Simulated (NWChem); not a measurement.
**One shape, several levels: C2H6O (ethanol)**

We compute a comparison of 4 runs (HF/STO-3G, HF/3-21G, B3LYP/6-31G*) of C2H6O (ethanol). 

The results are computed with NWChem 7.3.0.

**Experimental background.**

The OH-stretch overtones were measured at 298 K on vapour in nitrogen at 654 torr, by broadband cavity-enhanced absorption at 1 nm resolution. The fifth overtone (6←0) has two bands, centred at 512.49 and 516.80 nm, and the sixth (7←0) has two at 450.88 and 454.84 nm [3]. The pairs may reflect the trans and gauche conformers. Anharmonicity places these levels roughly 15 to 20 % below the same multiples of the harmonic OH frequency.

In the binding-energy spectrum from electron momentum spectroscopy, the first ionisation band of the gas lies at 10.7 eV and is assigned to the highest occupied orbitals of both conformers [4]. At a resolution of about 1.2 eV it is a value for the conformer mixture, and cannot test the small difference between the two forms.

The lower modes come from ices, so they include a matrix shift of either sign. For ethanol diluted in CO ice at 15 K, infrared transmission gives the CC stretch at 884.7 cm⁻¹, the CH₃ rock at 1084.8 cm⁻¹ and a CH₃ symmetric deformation peak at 1372.1 cm⁻¹ [1].

A band at 1030 cm⁻¹, seen by reflection–absorption infrared spectroscopy at 10 K, is assigned to ν₁₁ of CH₃CH₂¹⁸OH formed in an ice of C₂H₂, ¹⁸O₂ and H [2]. It should be compared only with a calculation for the ¹⁸O species.

Most doubtful is a second peak in CO ice, at 1396.2 cm⁻¹, also tabulated as CH₃ symmetric deformation [1]; CH₂ wagging falls in the same region and may contribute.

Sources

[1] "Infrared spectra of complex organic molecules in astronomically relevant ice matrices. I. Acetaldehyde, ethanol, and dimethyl ether" (2017, arXiv:1712.04796)
[2] "Formation of complex molecules in translucent clouds: Acetaldehyde, vinyl alcohol, ketene, and ethanol via nonenergetic processing of C2H2 ice" (2020, arXiv:2002.06971)
[3] "Absorption cross-sections for the 5th and 6th vibrational overtones in a series of short chained alcohols using incoherent broadband cavity enhanced-absorption spectroscopy (IBBCEAS)" (2024, arXiv:2411.12695)
[4] "Hyperconjugative Effect on the Electronic Wavefunctions of Ethanol" (2008, arXiv:0808.4072)

The runs below aren't set against these values.

## Step 1: Starting point

The species is C2H6O (9 atoms), meant as a singlet with charge 0. As SMILES, `CCO`. The shape is that of a PBE0-D4/def2-TZVP optimisation. This is one conformer, not always the lowest.

Bond lengths: C1–C2 1.513 Å, C2–O3 1.413 Å, C1–H4 1.093 Å, C1–H5 1.092 Å, C1–H6 1.095 Å, C2–H7 1.093 Å, C2–H8 1.099 Å, O3–H9 0.961 Å. Some angles: C1–C2–O3 112.9°, C1–C2–H7 110.3°, C1–C2–H8 110.2°, O3–C2–H7 105.5°, O3–C2–H8 110.8°, C2–C1–H4 110.8°, C2–C1–H5 110.6°, C2–C1–H6 111.1°, C2–O3–H9 108.2°, H7–C2–H8 107.0°.

## Step 2: Energy and forces at HF/STO-3G (run 1)

mol.xyz

```xyz
9
C2H6O hf
C     -0.536400     0.571600    -0.468400
C      0.307400    -0.600000    -0.015300
O      1.205500    -0.261400     1.021600
H     -1.182000     0.285400    -1.302900
H      0.097600     1.400900    -0.789000
H     -1.181600     0.928100     0.340800
H      0.932300    -0.956600    -0.837500
H     -0.337800    -1.437600     0.285600
H      0.695000     0.069600     1.765000
```

mol.nw

```
START mol
TITLE "C2H6O hf"
memory stack 880 mb heap 220 mb global 1100 mb

GEOMETRY noautosym nocenter noautoz
   load format xyz mol.xyz
END

BASIS spherical bse
   * library STO-3G
END

SCF
   thresh 1e-08
   maxiter 80
   noprint "final vectors analysis"
END

TASK scf gradient
```

Started as:

```sh
$ nwchem mol.nw > mol.out
```

The program printed:

```text
[...]
  functions       =    21
[...]
  wavefunction    = RHF
[...]
         Total SCF energy =   -152.129914800844
      One-electron energy =   -370.351724864310
      Two-electron energy =    136.254164030495
 Nuclear repulsion energy =     81.967646032972
        Time for solution =      0.5s
[...]
                         RHF ENERGY GRADIENTS
    atom               coordinates                        gradient
                 x          y          z           x          y          z
   1 C      -1.013649   1.080167  -0.885148    0.021712  -0.023718   0.011108
   2 C       0.580902  -1.133836  -0.028913   -0.000279   0.021698  -0.004521
   3 O       2.278065  -0.493974   1.930544   -0.045745   0.009400   0.014661
   4 H      -2.233656   0.539328  -2.462124   -0.004665  -0.001574  -0.004461
   5 H       0.184437   2.647317  -1.490994    0.003333   0.004275  -0.001439
   6 H      -2.232900   1.753855   0.644019   -0.004823   0.002328   0.004492
   7 H       1.761792  -1.807712  -1.582646    0.000666   0.000014   0.002242
   8 H      -0.638349  -2.716670   0.539706    0.001341  -0.001145   0.001870
   9 H       1.313360   0.131525   3.335366    0.028461  -0.011277  -0.023951
[...]
```

Wall time 1.2 s (1 thread of Intel Xeon Platinum 8488C (Sapphire Rapids), shared host); peak memory 0.099 GiB.

## Step 3: Energy and gradient at HF/3-21G (run 2)

c2h6o.nw

```
start c2h6o
title "C2H6O gradient"
memory stack 880 mb heap 220 mb global 1100 mb

geometry noautosym nocenter noautoz
C     -0.536400     0.571600    -0.468400
C      0.307400    -0.600000    -0.015300
O      1.205500    -0.261400     1.021600
H     -1.182000     0.285400    -1.302900
H      0.097600     1.400900    -0.789000
H     -1.181600     0.928100     0.340800
H      0.932300    -0.956600    -0.837500
H     -0.337800    -1.437600     0.285600
H      0.695000     0.069600     1.765000
end

basis spherical bse
* library 3-21G
end

scf
thresh 1e-08
maxiter 80
end

task scf gradient
```

Started as:

```sh
$ nwchem c2h6o.nw > c2h6o.out
```

The program printed:

```text
[...]
  functions       =    39
[...]
  wavefunction    = RHF
[...]
         Total SCF energy =   -153.221423994293
      One-electron energy =   -370.610499822301
      Two-electron energy =    135.421429795036
 Nuclear repulsion energy =     81.967646032972
        Time for solution =      0.8s
[...]
                         RHF ENERGY GRADIENTS
    atom               coordinates                        gradient
                 x          y          z           x          y          z
   1 C      -1.013649   1.080167  -0.885148    0.009949  -0.012374   0.005746
   2 C       0.580902  -1.133836  -0.028913    0.003954   0.025279   0.019740
   3 O       2.278065  -0.493974   1.930544   -0.010283  -0.005780  -0.011008
   4 H      -2.233656   0.539328  -2.462124   -0.004010  -0.001481  -0.004820
   5 H       0.184437   2.647317  -1.490994    0.002958   0.005155  -0.002439
   6 H      -2.232900   1.753855   0.644019   -0.003480   0.001603   0.003887
   7 H       1.761792  -1.807712  -1.582646    0.005726  -0.003007  -0.005642
   8 H      -0.638349  -2.716670   0.539706   -0.003489  -0.006535   0.003074
   9 H       1.313360   0.131525   3.335366   -0.001325  -0.002860  -0.008538
[...]
```

Wall time 1.5 s (1 thread of Intel Xeon Platinum 8488C (Sapphire Rapids), shared host); peak memory 0.096 GiB.

## Step 4: Energy and gradient at B3LYP/6-31G(d) (spherical functions) (run 3)

m1.nw

```
start m1
memory 2200 mb
charge 0
geometry noautosym nocenter noautoz
C    -0.536400    0.571600   -0.468400
C     0.307400   -0.600000   -0.015300
O     1.205500   -0.261400    1.021600
H    -1.182000    0.285400   -1.302900
H     0.097600    1.400900   -0.789000
H    -1.181600    0.928100    0.340800
H     0.932300   -0.956600   -0.837500
H    -0.337800   -1.437600    0.285600
H     0.695000    0.069600    1.765000
end
basis spherical bse
* library 6-31G*
end
dft
xc b3lyp
grid xfine
convergence energy 1e-08
maxiter 100
mulliken
print medium
end
task dft gradient
```

Started as:

```sh
$ nwchem m1.nw > m1.out
```

The program printed:

```text
[...]
          Wavefunction type:  closed shell.
          No. of atoms     :     9
          No. of electrons :    26
[...]
          Charge           :     0
          Spin multiplicity:     1
[...]
          AO basis - number of functions:    54
[...]
              XC Information
              --------------
                         B3LYP Method XC Potential
                     Hartree-Fock (Exact) Exchange  0.200
                        Slater Exchange Functional  0.800 local
                    Becke 1988 Exchange Functional  0.720 non-local
              Lee-Yang-Parr Correlation Functional  0.810
                  VWN I RPA Correlation Functional  0.190 local
[...]
 d= 0,ls=0.0,diis     1   -154.9796490921 -2.37D+02  1.56D-02  4.56D-01     2.3
[...]
 d= 0,ls=0.0,diis     8   -155.0311281096 -2.62D-09  1.61D-06  1.02D-08    15.8
         Total DFT energy =     -155.031128109561
      One electron energy =     -372.154018150102
           Coulomb energy =      156.890970799433
    Exchange-Corr. energy =      -21.735726791864
 Nuclear repulsion energy =       81.967646032972
[...]
      Total Density - Mulliken Population Analysis
     ---------------------------------------------
    Atom       Charge   Shell Charges
 -----------   ------   -------------------------------------------------------
    1 C    6     6.46   2.00  0.67  2.14  0.63  1.00  0.03
    2 C    6     6.01   2.00  0.68  2.05  0.50  0.71  0.07
    3 O    8     8.62   2.00  0.90  2.93  0.97  1.80  0.03
    4 H    1     0.86   0.53  0.33
    5 H    1     0.84   0.53  0.31
    6 H    1     0.87   0.53  0.34
    7 H    1     0.85   0.54  0.32
    8 H    1     0.88   0.54  0.34
    9 H    1     0.61   0.49  0.12
[...]
  wavefunction    = closed shell
[...]
```

Wall time 20 s (1 thread of Intel Xeon Platinum 8488C (Sapphire Rapids), shared host); peak memory 0.14 GiB.

## Step 5: Energy and forces at B3LYP/6-31G(d) (Cartesian functions) (run 4)

mymol.nw

```
start mymol
memory stack 880 mb heap 220 mb global 1100 mb

geometry units atomic noautosym nocenter noautoz
 C   -1.01364909   1.08016745  -0.88514772
 C    0.58090181  -1.13383567  -0.02891281
 O    2.27806484  -0.49397441   1.93054421
 H   -2.23365628   0.53932784  -2.46212417
 H    0.18443727   2.64731733  -1.49099391
 H   -2.23290039   1.75385482   0.64401866
 H    1.76179167  -1.80771201  -1.58264563
 H   -0.63834948  -2.71667028   0.53970578
 H    1.31335966   0.13152494   3.33536661
end

basis
 * library 6-31G*
end

dft
 xc b3lyp
 grid xfine
 convergence energy 1e-08
 iterations 100
 mulliken
end

task dft gradient
```

Started as:

```sh
$ nwchem mymol.nw > mymol.out
```

The program printed:

```text
[...]
          Wavefunction type:  closed shell.
          No. of atoms     :     9
          No. of electrons :    26
[...]
          Charge           :     0
          Spin multiplicity:     1
[...]
          AO basis - number of functions:    57
[...]
              XC Information
              --------------
                         B3LYP Method XC Potential
                     Hartree-Fock (Exact) Exchange  0.200
                        Slater Exchange Functional  0.800 local
                    Becke 1988 Exchange Functional  0.720 non-local
              Lee-Yang-Parr Correlation Functional  0.810
                  VWN I RPA Correlation Functional  0.190 local
[...]
 d= 0,ls=0.0,diis     1   -154.9811673697 -2.37D+02  1.61D-02  5.32D-01     2.4
[...]
 d= 0,ls=0.0,diis     8   -155.0339762776 -3.01D-09  1.97D-06  1.73D-08    16.8
         Total DFT energy =     -155.033976277561
      One electron energy =     -372.125056578773
           Coulomb energy =      156.833278067189
    Exchange-Corr. energy =      -21.709837942301
 Nuclear repulsion energy =       81.967640176324
[...]
      Total Density - Mulliken Population Analysis
     ---------------------------------------------
    Atom       Charge   Shell Charges
 -----------   ------   -------------------------------------------------------
    1 C    6     6.46   1.99  0.68  2.14  0.63  0.99  0.03
    2 C    6     6.02   1.99  0.69  2.05  0.52  0.71  0.05
    3 O    8     8.61   1.99  0.90  2.93  0.97  1.79  0.03
    4 H    1     0.86   0.53  0.33
    5 H    1     0.84   0.53  0.31
    6 H    1     0.86   0.53  0.34
    7 H    1     0.85   0.54  0.31
    8 H    1     0.88   0.54  0.34
    9 H    1     0.61   0.49  0.13
[...]
  wavefunction    = closed shell
[...]
```

Wall time 21 s (1 thread of Intel Xeon Platinum 8488C (Sapphire Rapids), shared host); peak memory 0.14 GiB.

## Step 6: Overview of the runs

| run | level | iteration cap | module | energy (Eh) | dipole moment (D) | largest force (eV/Å) | wall time |
| --- | --- | --- | --- | --- | --- | --- | --- |
| 1 | HF/STO-3G | 80 | scf | -152.129915 | 1.51 | 2.517 | 1.2 s |
| 2 | HF/3-21G | 80 | scf | -153.221424 | 2.06 | 1.662 | 1.5 s |
| 3 | B3LYP/6-31G* (spherical functions) | 100 | dft | -155.031128 | 1.65 | 0.561 | 20 s |
| 4 | B3LYP/6-31G* (Cartesian functions) | 100 | dft | -155.033976 | 1.66 | 0.587 | 21 s |

## Step 7: What came out

| quantity | value |
| --- | --- |
| run 4: total energy | -155.03398 Eh |
| run 4: dipole moment | 1.66 D |
| run 4: HOMO energy | -7.15 eV |
| run 4: LUMO energy | 2.12 eV |
| run 4: HOMO–LUMO gap | 9.27 eV |
| run 4: largest force on an atom | 0.587 eV/Å |

The dipole moment (its size) runs from 1.51 D (HF/STO-3G) to 2.06 D (HF/3-21G). Over runs 2, 3, 4 the HOMO–LUMO gap runs from 9.27 eV (B3LYP/6-31G*) to 18.67 eV (HF/3-21G). The two ends differ in method and basis. In run 1 the basis is minimal, so the values are rough. All runs together took 44 s, the longest 21 s.
